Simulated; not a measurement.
**Band gap of wurtzite BeO: levels of theory against measurement**

Reference value: 11.29 eV (measured, zero-point renormalisation of 699 meV (computed, non-adiabatic AHC, without the lattice-expansion part) added back here; inputs from Miglio et al. (2020), arXiv:2011.12765).

Task: Which of these levels comes closest to the reference?
A) LDA
B) r²SCAN-D4
C) HSE06
D) G0W0@HSE06

Result: D, G0W0@HSE06

| level (code) | value (eV) | cell (Å³/atom) | error (eV) |
|---|---|---|---|
| LDA | 7.54 (direct) | 6.90 | -3.75 |
| r²SCAN-D4 | 8.64 | 6.79 | -2.65 |
| HSE06 | 9.48 (direct) | 6.90 | -1.81 |
| G0W0@HSE06 | 11.47 (direct) | 6.90 | +0.18 |

Closest of the ranked levels: G0W0@HSE06 (+0.18 eV). Farthest off among them: LDA (-3.75 eV). Of the ranked levels only G0W0@HSE06 lands within 0.3 eV.

Density-functional gaps are differences of (generalised) Kohn–Sham levels of a static lattice; semilocal ones lie below quasiparticle gaps as a rule. Measured gaps hold zero-point and thermal shifts unless a correction is named.  r²SCAN-D4: the gap is read on the k mesh or supercell of the run alone and can be too large. r²SCAN-D4: a distance lies near a switch of the dispersion term, which can move the cell. G0W0@HSE06: GW on a hybrid start was not checked against another program. Values are at the measured cell; r²SCAN-D4 at the level's own relaxed cell. Cutoffs and k meshes differ between the levels. The program's density-functional and Hartree–Fock values are scalar-relativistic unless marked +SOC, with PAW data made under PBE.

Differences are worked out from the printed values.
